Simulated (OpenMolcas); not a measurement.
# H2CO (formaldehyde): revPBE/def2-TZVP

Aim: the energy change on altering one bond length of H2CO (formaldehyde) at revPBE/def2-TZVP, from 2 runs. 

Program for the calculation: OpenMolcas 26.06.

9 further runs of the same task are left out: 9 set aside as unsound or not needed.

**The experiment to reproduce.**

From NIST CCCBDB, for the gas: dipole moment 2.33 D.

The results are compared with them further down.

## 1. The system as given

H2CO has 4 atoms, charge 0, and is taken as a singlet. As SMILES, `C=O`. Geometry: relaxed at PBE0-D4/def2-TZVP.

Bond lengths: C1–O2 1.195 Å, C1–H3 1.109 Å, C1–H4 1.109 Å. Angles: O2–C1–H3 122.0°, O2–C1–H4 122.0°, H3–C1–H4 116.0°.

## 2. A single-point energy at revPBE/def2-TZVP

Contents of job.inp:

```
>>> EXPORT MOLCAS_PRINT=2

&GATEWAY
 BasLib = $CurrDir
 Coord
 4
 angstrom
 C       -0.002800      -0.002200      -0.003300
 O        0.692000       0.544400       0.801300
 H       -0.544800       0.559700      -0.790500
 H       -0.144300      -1.101900      -0.007500
 Basis = def2-TZVP
 Group = NoSym

&SEWARD

&SCF
 KSDFT = revPBE
 Thresholds = 1e-06 0.001 0.001 0.01
 PrOrbitals = 1 1
```

The basis set def2-TZVP is read from a file made from the Basis Set Exchange's data (not shown).

Command:

```
$ export MOLCAS_MEM=1860
$ pymolcas job.inp > job.log
```

Output:

```text
--- Start Module: gateway ---
[...]
--- Stop Module: gateway /rc=_RC_ALL_IS_WELL_ ---
--- Start Module: seward ---
[...]
      Basis functions           74
--- Stop Module: seward /rc=_RC_ALL_IS_WELL_ ---
[...]
--- Start Module: scf ---
[...]
       Convergence after  11 Iterations
[...]
::    Total KS-DFT energy                            -114.5192573920
[...]
      Total spin, S                                     0.0000000000
[...]
      Total electronic charge=   16.000000
      Total            charge=   -0.000000
[...]
      Dipole Moment (debye):
      Origin of the operator (angstrom)=    0.3446    0.2711    0.3990
                   X= -1.2189E+00               Y= -9.5874E-01               Z= -1.4115E+00           Total=  2.0969E+00
      Quadrupole Moment (debye*angstrom):
[...]
--- Stop Module: scf /rc=_RC_ALL_IS_WELL_ ---
[...]
```

It took 4.5 s on 1 thread of Arm Neoverse V2, shared host; peak memory 0.43 GiB.

## 3. The distorted shape

Contents of job.input:

```
* CH2O Kohn-Sham DFT
>>> EXPORT MOLCAS_PRINT=2
&GATEWAY
BASLIB
$CurrDir
COORD
4
angstrom
C        0.132722      -0.142698       0.193532
O        0.827522       0.403902       0.998132
H       -0.544800       0.559700      -0.790500
H       -0.008778      -1.242398       0.189332
BASIS
def2-TZVP
GROUP
NoSym
&SEWARD
&SCF
KSDFT
revPBE
THRESHOLDS
1e-06 0.001 0.001 0.01
PRORBITALS
1 1
```

The basis set def2-TZVP is read from a file made from the Basis Set Exchange's data (not shown).

Command:

```
$ export MOLCAS_MEM=1860
$ pymolcas job.input > job.log
```

Output:

```text
--- Start Module: gateway ---
[...]
--- Stop Module: gateway /rc=_RC_ALL_IS_WELL_ ---
--- Start Module: seward ---
[...]
      Basis functions           74
--- Stop Module: seward /rc=_RC_ALL_IS_WELL_ ---
[...]
--- Start Module: scf ---
[...]
       Convergence after  11 Iterations
[...]
::    Total KS-DFT energy                            -114.4984697424
[...]
      Total spin, S                                     0.0000000000
[...]
      Total electronic charge=   16.000000
      Total            charge=   -0.000000
[...]
      Dipole Moment (debye):
      Origin of the operator (angstrom)=    0.4755    0.1353    0.5892
                   X= -9.4315E-01               Y= -1.2067E+00               Z= -1.0171E+00           Total=  1.8385E+00
      Quadrupole Moment (debye*angstrom):
[...]
--- Stop Module: scf /rc=_RC_ALL_IS_WELL_ ---
[...]
```

It took 4.8 s on 1 thread of Arm Neoverse V2, shared host; peak memory 0.43 GiB.

## 4. Results

At revPBE/def2-TZVP:

| quantity | value |
| --- | --- |
| first shape: total energy | -114.51926 Eh |
| first shape: dipole moment | 2.10 D |
| first shape: HOMO energy | -6.14 eV |
| first shape: LUMO energy | -2.41 eV |
| first shape: HOMO–LUMO gap | 3.73 eV |
| distorted shape: total energy | -114.49847 Eh |
| distorted shape: dipole moment | 1.84 D |
| distorted shape: HOMO energy | -6.31 eV |
| distorted shape: LUMO energy | -2.49 eV |
| distorted shape: HOMO–LUMO gap | 3.82 eV |
| energy change with the C1–H3 bond stretched from 1.109 to 1.386 Å | 0.566 eV |

In words: With the C1–H3 bond stretched from 1.109 to 1.386 Å the energy rises by 0.57 eV (54.6 kJ/mol). The first shape isn't relaxed at this level, so the change isn't measured from a minimum. Mulliken charges (first shape) run from -0.20 on O2 to +0.08 on H3. The measured dipole moment is 2.33 D (NIST CCCBDB); the computed value is 0.23 D (10 %) too low. Mulliken charges (distorted shape) run from -0.18 on O2 to +0.11 on H4.
